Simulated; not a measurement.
bcc Mo, treated with PBE (PAW).

Numerical settings: plane-wave cutoff 520 eV, 28×28×28 k mesh, Fermi–Dirac smearing 0.082 eV (set by the program), no spin polarisation, scalar-relativistic PAW data made under PBE.

Computed at the level's own relaxed cell.

Elastic tensor (GPa, Voigt notation, ions relaxed):

```
  457.6   160.5   160.5     0.0     0.0     0.0
  160.5   457.6   160.5     0.0     0.0     0.0
  160.5   160.5   457.6     0.0     0.0     0.0
    0.0     0.0     0.0    98.8     0.0     0.0
    0.0     0.0     0.0     0.0    98.8     0.0
    0.0     0.0     0.0     0.0     0.0    98.8
```

Worked from these constants: the tetragonal shear constant is C′ = (C11 − C12)/2 = 148.6 GPa against C44 = 98.8 GPa, so the C44 shear is the softer. The Zener ratio C44/C′ is about two thirds (1 for an isotropic solid), and the Cauchy pressure C12 − C44 is 61.7 GPa. With C11 + 2C12 = 778.6 GPa all three Born conditions hold; they don't test modes at the zone boundary.

Measured, for comparison: elastic constant C11 478 GPa, elastic constant C12 160 GPa, elastic constant C44 112 GPa (0 K, 300 K values taken to 0 K by the source's computed thermal shift; zero-point effects included; as tabulated in Gong and Corso (2024), arXiv:2406.16634). Computed less measured: elastic constant C11 -4 %, elastic constant C44 -12 %; elastic constant C12 nearly agrees.

Note: shear constants of such metals converge slowly with the k mesh.

The program is a quantum-chemistry and plane-wave code.
